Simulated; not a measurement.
In DFT-HSE06 with PAW potentials, CuCl in the zinc blende structure (F-43m) relaxes to a = 5.449 Å. Cu has 4 nearest neighbours from 2.36 Å (tetrahedral); Cl has 4 nearest neighbours from 2.36 Å (tetrahedral).

The Kohn–Sham gap is 2.33 eV (direct). The valence maximum lies at Γ and the conduction minimum at Γ.

The bulk modulus is 46.2 GPa. Bader charges are Cu +0.63, Cl -0.63 e.

Measured, for comparison: gap (eV) 3.39 [0 K or low temperature; 2 K; as given in arXiv:1206.3780] against 2.33; a (Å) 5.409 [0 K or low temperature; extrapolated to low temperature; as given in arXiv:1206.3780] against 5.449; B₀ (GPa) 38.1 [temperature not stated; as given in Abhijith M. Gopakumar, M. K. Gupta, R. Mittal et al., Physical Chemistry Chemical Physics (2017), arXiv:1612.07068] against 46.2. The calculation is for a static lattice.

The HSE06 relaxation kept the symmetry of its start. The run is not spin-polarised. The hybrid was solved on a coarse mesh, the path and, where they were found, the r²SCAN edge points; its band edges are the extreme levels among these.

Potentials: the earlier of the program's two PAW sets. The files were generated under PBE; for other functionals the program regenerates the frozen cores, and for LDA and PBEsol the local potential too.
